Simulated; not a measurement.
In the unnamed program at the LDA level (PAW), CuCl in the zinc blende structure (F-43m) relaxes to a = 5.207 Å. Cu has 4 nearest neighbours from 2.25 Å (tetrahedral); Cl has 4 nearest neighbours from 2.25 Å (tetrahedral). Its formation energy from the elements is -0.40 eV/atom, with no fitted shifts.

It is gapped at this level: 0.64 eV (direct). The valence maximum lies at Γ and the conduction minimum at Γ. Electrons at the band edge weigh 0.20 mₑ (isotropic).

An equation-of-state fit gives a bulk modulus of 74.4 GPa. The relaxed-ion elastic constants in GPa are C11 = 83.7, C12 = 69.7, C44 = 18.2. The elastic constants imply a Debye temperature near 212 K. Perturbation theory gives ε∞ = 5.61. Letting the ions move raises it to ε0 = 7.32. Born charges are Cu +1.00, Cl -1.00 e. The phonon dispersion is stable (no imaginary branch). Without the LO–TO term the highest mode at Γ lies at 190 cm⁻¹.

Measured, for comparison: gap (eV) 3.39 [0 K or low temperature; 2 K; as given in arXiv:1206.3780] against 0.64; a (Å) 5.409 [0 K or low temperature; extrapolated to low temperature; as given in arXiv:1206.3780] against 5.207; B₀ (GPa) 38.1 [temperature not stated; as given in Abhijith M. Gopakumar, M. K. Gupta, R. Mittal et al., Physical Chemistry Chemical Physics (2017), arXiv:1612.07068] against 74.4. The calculation is for a static lattice.

Symmetry was held in the LDA relaxation. The run is not spin-polarised. The references are the lowest solids computed at this level, not always the standard phases (solids in place of the gases).

Potentials: the earlier of the program's two PAW sets. The files were generated under PBE; for other functionals the program regenerates the frozen cores, and for LDA and PBEsol the local potential too.
